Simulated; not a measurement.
# SiNH (singlet): one geometry, many settings at distance Si1–N2 = 1.258 Å

Aim: run SiNH (singlet) at one geometry under a spread of methods and options, and see what each costs and gives.

Computed with an electronic-structure code, Gaussian basis. Level: the settings change from run to run.

19 further runs of the same task are left out: 18 that didn't finish, 1 set aside as unsound or not needed.

**1. What is computed**

The geometry derives from a PBE0/def2-TZVP stationary point (not a proven minimum). One bond is set to the value named and the two fragments are kept rigid.

3 atoms, charge 0, spin multiplicity 1.

Atoms are counted from 1 here; the program's logs count them from 0.

Bond lengths: Si1–N2 1.258 Å, N2–H3 1.000 Å. Angles: Si1–N2–H3 180.0°.

**2. FCI/STO-3G**

File in.yaml:

```yaml
crystal:
  periodic: [false, false, false]
  atoms:
    - {symbol: Si, position_ang: [0.000000, 0.000000, 1.171872]}
    - {symbol: N, position_ang: [0.000000, 0.000000, -0.086128]}
    - {symbol: H, position_ang: [0.000000, 0.000000, -1.085744]}
basis:
  gaussian: {orbitals: STO-3G}
correlation: {method: fci, electrons: outside_noble_gas}
accuracy: high
output: {forces: true}
```

The run is started by

```bash
$ dft run in.yaml --threads 1 --pin off --events-out ev --progress --plain --max-ram 2393MiB
```

Output:

```text
Functional definition: HF
  name "HF"
  cite "Fock, Z. Phys. 61, 126 (1930) doi:10.1007/BF01340294"
  parent pbe
  exchange = exact_x
  correlation = 0
246 factors; integrals over basis functions are off by at most 1.1e-8 eV
mean field evaluation 1: about -9243.6900 eV, gradient 1.8e1 eV
mean field evaluation 2: about -9243.7180 eV, gradient 1.8e1 eV
mean field evaluation 4: about -9244.7609 eV, gradient 8.2e-1 eV
mean field evaluation 8: about -9244.7631 eV, gradient 1.4e-6 eV
mean field -9244.76305133 eV, -339.7387758108 hartree, gradient 5.2e-8 eV, S^2 0.000000; 0 other end points of the search recorded, 0 dependent functions left out
6 core orbitals not correlated: weight in the atoms' cores, before any rotation towards them, 0.999 or more for the frozen orbitals, at most 0.001 for the correlated occupied ones
reference -9244.76305133 eV, -339.7387758108 hartree; 5, 5 occupied and 4, 4 virtual orbitals, 246 factors
state -9247.78477359 eV, -339.8498220558 hartree
the calculation of the forces begins
Total energy: -9247.78477359 eV, -339.8498220558 hartree
Atom 0 at     0.000000     0.000000     1.171872 Å, force     0.000000    -0.000000    38.236563 eV/Å
Atom 1 at     0.000000     0.000000    -0.086128 Å, force    -0.000000     0.000000   -36.249102 eV/Å
Atom 2 at     0.000000     0.000000    -1.085744 Å, force     0.000000    -0.000000    -1.987461 eV/Å
Dipole moment:     0.000000     0.000000    -0.111256 e Å
```

Wall time 1.8 s (1 thread of AMD EPYC, shared host).

From the report: 4,076 determinants, symmetry A1.

**3. HF/6-31G**

Changes to in.yaml since step 2:

```diff
@@ -7,5 +7,6 @@
 basis:
-  gaussian: {orbitals: STO-3G}
-correlation: {method: fci, electrons: outside_noble_gas}
-accuracy: high
-output: {forces: true}
+  gaussian: {orbitals: 6-31G}
+magnetization: {spin_polarized: false}
+hamiltonian: {xc: hf}
+scf: {lower_state_search: full}
+output: {orbitals: {seedname: orbitals}}
```

The command is unchanged.

Output:

```text
Functional definition: HF
  name "HF"
  cite "Fock, Z. Phys. 61, 126 (1930) doi:10.1007/BF01340294"
  parent pbe
  exchange = exact_x
  correlation = 0
309 factors; integrals over basis functions are off by at most 2.1e-4 eV
mean field evaluation 1: about -9348.8403 eV, gradient 4.0e1 eV
mean field evaluation 2: about -9348.8529 eV, gradient 4.0e1 eV
mean field evaluation 4: about -9352.3169 eV, gradient 1.8e0 eV
mean field evaluation 8: about -9352.3302 eV, gradient 3.0e-4 eV
mean field -9352.33022286 eV, -343.6917964529 hartree, gradient 9.7e-6 eV, S^2 0.000000; 0 other end points of the search recorded, 0 dependent functions left out
reference -9352.33022286 eV, -343.6917964529 hartree; 11, 11 occupied and 13, 13 virtual orbitals, 309 factors
Total energy: -9352.33022286 eV, -343.6917964529 hartree
```

Run time: 0.73 s. Hardware: 1 thread of AMD EPYC, shared host.

**4. HF/cc-pVDZ**

File in.yaml:

```yaml
crystal:
  periodic: [false, false, false]
  atoms:
    - {symbol: Si, position_ang: [0.000000, 0.000000, 1.171872]}
    - {symbol: N, position_ang: [0.000000, 0.000000, -0.086128]}
    - {symbol: H, position_ang: [0.000000, 0.000000, -1.085744]}
basis:
  gaussian: {orbitals: cc-pVDZ}
magnetization: {spin_polarized: true, initial_magnetization: 0}
hamiltonian: {xc: hf, pseudopotentials: {relativity: scalar}}
output: {forces: true, orbitals: {seedname: orbitals}}
```

Launched as before.

Output, shortened:

```text
Functional definition: HF
  name "HF"
  cite "Fock, Z. Phys. 61, 126 (1930) doi:10.1007/BF01340294"
  parent pbe
[...]
365 factors; integrals over basis functions are off by at most 1.1e-3 eV
[...]
mean field -9370.36523566 eV, -344.3545709487 hartree, gradient 2.5e-5 eV, S^2 0.000000; 0 other end points of the search recorded, 0 dependent functions left out
[...]
reference -9370.36523566 eV, -344.3545709487 hartree; 11, 11 occupied and 26, 26 virtual orbitals, 365 factors
Total energy: -9370.36523566 eV, -344.3545709487 hartree
Relativity: scalar
Atom 0 at     0.000000     0.000000     1.171872 Å, force     0.000000     0.000000    37.618473 eV/Å
Atom 1 at     0.000000     0.000000    -0.086128 Å, force    -0.000000    -0.000000   -38.200379 eV/Å
Atom 2 at     0.000000     0.000000    -1.085744 Å, force     0.000000    -0.000000     0.581906 eV/Å
Dipole moment:     0.000000    -0.000000    -0.178327 e Å
```

It took 1.4 s on 1 thread of AMD EPYC, shared host.

From the report: ⟨S²⟩ of the determinant 0.000 (pure singlet: 0.00).

**5. BCCD on UHF/STO-3G**

File in.yaml:

```yaml
crystal:
  periodic: [false, false, false]
  atoms:
    - {symbol: Si, position_ang: [0.000000, 0.000000, 1.171872]}
    - {symbol: N, position_ang: [0.000000, 0.000000, -0.086128]}
    - {symbol: H, position_ang: [0.000000, 0.000000, -1.085744]}
basis:
  gaussian: {orbitals: STO-3G}
magnetization: {spin_polarized: true, initial_magnetization: 0}
correlation: {method: bccd, electrons: outside_noble_gas}
output: {forces: true}
```

Same command.

Output, shortened:

```text
Functional definition: HF
  name "HF"
  cite "Fock, Z. Phys. 61, 126 (1930) doi:10.1007/BF01340294"
  parent pbe
[...]
175 factors; integrals over basis functions are off by at most 4.4e-5 eV
[...]
mean field -9244.76297404 eV, -339.7387729706 hartree, gradient 4.7e-7 eV, S^2 0.000000; 0 other end points of the search recorded, 0 dependent functions left out
6 core orbitals not correlated: weight in the atoms' cores, before any rotation towards them, 0.999 or more for the frozen orbitals, at most 0.001 for the correlated occupied ones
reference -9244.76297404 eV, -339.7387729706 hartree; 5, 5 occupied and 4, 4 virtual orbitals, 175 factors
second order -2.58187175 eV of doubles, -0.00000000 eV of singles
cycle   1  -2.63678221 eV  change   -5.5e-2 eV  update   8.3e-2
[...]
cycle   9  -2.84621257 eV  change    2.9e-7 eV  update   6.2e-7
[...]
Total energy: -9247.60918661 eV, -339.8433693533 hartree
Atom 0 at     0.000000     0.000000     1.171872 Å, force    -0.000000    -0.000000    37.773334 eV/Å
Atom 1 at     0.000000     0.000000    -0.086128 Å, force    -0.000000     0.000000   -35.795303 eV/Å
Atom 2 at     0.000000     0.000000    -1.085744 Å, force    -0.000000     0.000000    -1.978031 eV/Å
Dipole moment:     0.000000     0.000000    -0.109671 e Å
```

Wall time 1.5 s (1 thread of AMD EPYC, shared host).

From the report: ⟨S²⟩ of the determinant 0.000 (pure singlet: 0.00); correlation -2.8462 eV; largest double amplitude 0.09.

**6. NEVPT4(SD)(10,5)/6-31G**

File in.yaml:

```yaml
crystal:
  periodic: [false, false, false]
  atoms:
    - {symbol: Si, position_ang: [0.000000, 0.000000, 1.171872]}
    - {symbol: N, position_ang: [0.000000, 0.000000, -0.086128]}
    - {symbol: H, position_ang: [0.000000, 0.000000, -1.085744]}
basis:
  gaussian: {orbitals: 6-31G}
hamiltonian: {pseudopotentials: {relativity: none}}
correlation: {method: fic_nevpt4_sd, electrons: valence, active_space: {window: {electrons: 10, orbitals: 5}}}
```

The command is unchanged.

Output:

```text
Functional definition: HF
  name "HF"
  cite "Fock, Z. Phys. 61, 126 (1930) doi:10.1007/BF01340294"
  parent pbe
  exchange = exact_x
  correlation = 0
309 factors; integrals over basis functions are off by at most 2.1e-4 eV
mean field evaluation 1: about -9348.8403 eV, gradient 4.0e1 eV
mean field evaluation 2: about -9348.8529 eV, gradient 4.0e1 eV
mean field evaluation 4: about -9352.3169 eV, gradient 1.8e0 eV
mean field evaluation 8: about -9352.3302 eV, gradient 3.0e-4 eV
mean field -9352.33022286 eV, -343.6917964529 hartree, gradient 2.9e-6 eV, S^2 0.000000; 0 other end points of the search recorded, 0 dependent functions left out
reference -9352.33022286 eV, -343.6917964529 hartree; 11, 11 occupied and 13, 13 virtual orbitals, 309 factors
state -9352.33022286 eV, -343.6917964529 hartree
state -9352.33022286 eV, -343.6917964529 hartree; corrected -9356.53580904 eV, -343.8463488944 hartree
Total energy: -9356.53580904 eV, -343.8463488944 hartree
```

Wall time 2.4 s (1 thread of AMD EPYC, shared host).

From the report: 1 determinant; active occupations 2.00, 2.00, 2.00, 2.00, 2.00.

**7. MP2 on UHF/def2-SVPD**

File in.yaml:

```yaml
crystal:
  periodic: [false, false, false]
  atoms:
    - {symbol: Si, position_ang: [0.000000, 0.000000, 1.171872]}
    - {symbol: N, position_ang: [0.000000, 0.000000, -0.086128]}
    - {symbol: H, position_ang: [0.000000, 0.000000, -1.085744]}
basis:
  gaussian: {orbitals: def2-SVPD}
magnetization: {spin_polarized: true, initial_magnetization: 0}
hamiltonian: {pseudopotentials: {relativity: scalar}}
correlation: {method: mp2, electrons: valence}
```

Same command.

Output:

```text
Functional definition: HF
  name "HF"
  cite "Fock, Z. Phys. 61, 126 (1930) doi:10.1007/BF01340294"
  parent pbe
  exchange = exact_x
  correlation = 0
503 factors; integrals over basis functions are off by at most 1.2e-3 eV
mean field evaluation 1: about -9363.2135 eV, gradient 3.0e1 eV
mean field evaluation 2: about -9363.2235 eV, gradient 3.0e1 eV
mean field evaluation 4: about -9366.8138 eV, gradient 1.5e0 eV
mean field evaluation 8: about -9366.8342 eV, gradient 9.3e-4 eV
mean field -9366.83421141 eV, -344.2248082011 hartree, gradient 9.2e-7 eV, S^2 0.000000; 0 other end points of the search recorded, 0 dependent functions left out
6 core orbitals not correlated: weight in the atoms' cores, before any rotation towards them, 1.000 or more for the frozen orbitals, at most 0.000 for the correlated occupied ones
reference -9366.83421141 eV, -344.2248082011 hartree; 5, 5 occupied and 41, 41 virtual orbitals, 503 factors
second order -6.62223358 eV of doubles, -0.00000000 eV of singles
Total energy: -9373.45644500 eV, -344.4681707966 hartree
Relativity: scalar
```

Wall time 1.9 s (1 thread of AMD EPYC, shared host).

From the report: ⟨S²⟩ of the determinant 0.000 (pure singlet: 0.00).

**8. NEVPT4(SD)(2,4)/6-31G**

File in.yaml:

```yaml
crystal:
  periodic: [false, false, false]
  atoms:
    - {symbol: Si, position_ang: [0.000000, 0.000000, 1.171872]}
    - {symbol: N, position_ang: [0.000000, 0.000000, -0.086128]}
    - {symbol: H, position_ang: [0.000000, 0.000000, -1.085744]}
basis:
  gaussian: {orbitals: 6-31G}
correlation: {method: fic_nevpt4_sd, electrons: all, active_space: {window: {electrons: 2, orbitals: 4}, states: [{multiplicity: 1, weights: [1, 1, 1]}, {multiplicity: 3, weights: [1]}]}}
```

Launched as before.

Output, shortened:

```text
Functional definition: HF
  name "HF"
  cite "Fock, Z. Phys. 61, 126 (1930) doi:10.1007/BF01340294"
  parent pbe
[...]
500 factors; integrals over basis functions are off by at most 1.0e-7 eV
[...]
mean field -9352.33022164 eV, -343.6917964080 hartree, gradient 3.2e-6 eV, S^2 0.000000; 0 other end points of the search recorded, 0 dependent functions left out
reference -9352.33022164 eV, -343.6917964080 hartree; 11, 11 occupied and 13, 13 virtual orbitals, 500 factors
state -9352.57363973 eV, -343.7007418581 hartree
state -9345.09444428 eV, -343.4258864948 hartree
state -9345.01943952 eV, -343.4231301207 hartree
state -9352.57363973 eV, -343.7007418581 hartree; corrected -9356.82030608 eV, -343.8568039678 hartree
state -9345.09444428 eV, -343.4258864948 hartree; corrected -9349.50685168 eV, -343.5880394761 hartree
[...]
state -9352.58430310 eV, -343.7011337298 hartree
state -9345.53135879 eV, -343.4419428068 hartree
state -9343.15627668 eV, -343.3546601491 hartree
state -9352.58430310 eV, -343.7011337298 hartree; corrected -9356.78175383 eV, -343.8553871989 hartree
state -9345.53135879 eV, -343.4419428068 hartree; corrected -9348.90396791 eV, -343.5658839060 hartree
state -9343.15627668 eV, -343.3546601491 hartree; corrected -9348.41152118 eV, -343.5477868224 hartree
state -9346.33652563 eV, -343.4715321426 hartree
state -9346.33652563 eV, -343.4715321426 hartree; corrected -9349.81336589 eV, -343.5993036653 hartree
state -9352.57363973 eV, -343.7007418581 hartree; corrected -9356.82030608 eV, -343.8568039678 hartree
state -9345.09444428 eV, -343.4258864948 hartree; corrected -9349.50685168 eV, -343.5880394761 hartree
state -9345.01943952 eV, -343.4231301207 hartree; corrected -9349.50798664 eV, -343.5880811850 hartree
state -9347.49192632 eV, -343.5139923346 hartree; corrected -9351.59905473 eV, -343.6649265200 hartree
Total energy: -9351.85854979 eV, -343.6744627872 hartree
```

It took 7 s on 1 thread of AMD EPYC, shared host.

From the report: 6 determinants; active occupations (of the averaged states) 1.23, 0.50, 0.25, 0.01.

**9. BCCD on RHF/6-31G**

File in.yaml:

```yaml
crystal:
  periodic: [false, false, false]
  atoms:
    - {symbol: Si, position_ang: [0.000000, 0.000000, 1.171872]}
    - {symbol: N, position_ang: [0.000000, 0.000000, -0.086128]}
    - {symbol: H, position_ang: [0.000000, 0.000000, -1.085744]}
basis:
  gaussian: {orbitals: 6-31G}
magnetization: {spin_polarized: false}
correlation: {method: bccd, electrons: outside_noble_gas, diis_vectors: 2}
accuracy: high
```

Same command.

Output, shortened:

```text
Functional definition: HF
  name "HF"
  cite "Fock, Z. Phys. 61, 126 (1930) doi:10.1007/BF01340294"
  parent pbe
[...]
521 factors; integrals over basis functions are off by at most 3.1e-9 eV
[...]
mean field -9352.33022167 eV, -343.6917964093 hartree, gradient 2.9e-8 eV, S^2 0.000000; 0 other end points of the search recorded, 0 dependent functions left out
6 core orbitals not correlated: weight in the atoms' cores, before any rotation towards them, 1.000 or more for the frozen orbitals, at most 0.000 for the correlated occupied ones
reference -9352.33022167 eV, -343.6917964093 hartree; 5, 5 occupied and 13, 13 virtual orbitals, 521 factors
second order -4.12964507 eV of doubles, -0.00000000 eV of singles
cycle   1  -4.14232167 eV  change   -1.3e-2 eV  update   7.8e-2
[...]
cycle  23  -4.35194116 eV  change   8.1e-10 eV  update  8.9e-10
Total energy: -9356.68216283 eV, -343.8517272969 hartree
```

It took 1.8 s on 1 thread of AMD EPYC, shared host.

From the report: correlation -4.3519 eV; largest double amplitude 0.06.

**10. NEVPT2(12,8)/6-31G**

Changes to in.yaml since step 9:

```diff
@@ -8,4 +8,3 @@
   gaussian: {orbitals: 6-31G}
-magnetization: {spin_polarized: false}
-correlation: {method: bccd, electrons: outside_noble_gas, diis_vectors: 2}
-accuracy: high
+correlation: {method: sc_nevpt2, electrons: all, active_space: {window: {electrons: 12, orbitals: 8}}}
+output: {forces: true}
```

Same command.

Output, shortened:

```text
Functional definition: HF
  name "HF"
  cite "Fock, Z. Phys. 61, 126 (1930) doi:10.1007/BF01340294"
  parent pbe
[...]
309 factors; integrals over basis functions are off by at most 2.1e-4 eV
[...]
mean field -9352.33022286 eV, -343.6917964529 hartree, gradient 2.9e-6 eV, S^2 0.000000; 0 other end points of the search recorded, 0 dependent functions left out
reference -9352.33022286 eV, -343.6917964529 hartree; 11, 11 occupied and 13, 13 virtual orbitals, 309 factors
state -9353.87212279 eV, -343.7484602302 hartree
state -9353.87212279 eV, -343.7484602302 hartree; corrected -9356.24220691 eV, -343.8355592153 hartree
WARN: 2 active orbitals are nearly empty or full. The corrections depend on them more than the energy does, and are more stable in an active space without them
[...]
Total energy: -9356.24220691 eV, -343.8355592153 hartree
Atom 0 at     0.000000     0.000000     1.171872 Å, force     0.000000     0.000000    42.022279 eV/Å
Atom 1 at     0.000000     0.000000    -0.086128 Å, force    -0.000000    -0.000000   -42.271157 eV/Å
Atom 2 at     0.000000     0.000000    -1.085744 Å, force    -0.000000    -0.000000     0.248878 eV/Å
Dipole moment:    -0.000000     0.000000    -0.264029 e Å
```

It took 3.2 s on 1 thread of AMD EPYC, shared host.

From the report: 202 determinants; active occupations 2.00, 2.00, 2.00, 1.99, 1.96, 1.96, 0.04, 0.04. The report marks this result as in doubt.

**11. All runs side by side**

Where basis and cores are those of an earlier FCI/6-31G run (-9356.8507 eV), and the state is the same kind, the miss against it is given. † marks a result that the program doubts.

| level | correlated | functions | energy (eV) | from FCI (meV) | time |
| --- | --- | --- | --- | --- | --- |
| FCI/STO-3G | outside noble gas | 15 | -9247.7848 |  | 1.8 s |
| HF/6-31G |  | 24 | -9352.3302 | 4520.5 | 0.73 s |
| HF/cc-pVDZ (relativity set) |  | 37 | -9370.3652 |  | 1.4 s |
| BCCD on UHF/STO-3G | outside noble gas | 15 | -9247.6092 |  | 1.5 s |
| NEVPT4(SD)(10,5)/6-31G | valence | 24 | -9356.5358 |  | 2.4 s |
| MP2 on UHF/def2-SVPD (relativity set) | valence | 52 | -9373.4564 |  | 1.9 s |
| NEVPT4(SD)(2,4)/6-31G (mean of several states) | all | 24 | -9351.8585 |  | 7 s |
| BCCD on RHF/6-31G | outside noble gas | 24 | -9356.6822 | 168.6 | 1.8 s |
| NEVPT2(12,8)/6-31G † | all | 24 | -9356.2422 |  | 3.2 s |

**12. Summary of results**

```
quantity                                                value
    runs                                                    9
quickest                                     HF/6-31G, 0.73 s
 slowest  NEVPT4(SD)(2,4)/6-31G (mean of several states), 7 s
```

What this shows: Total energies in different bases, with other cores or another treatment of relativity can't be set against each other. NEVPT4(SD)(2,4)/6-31G (mean of several states) took 10 times as long as HF/6-31G; the jobs differ in more than the method. Hartree-Fock, CASSCF and CASCI lack dynamic correlation by design.
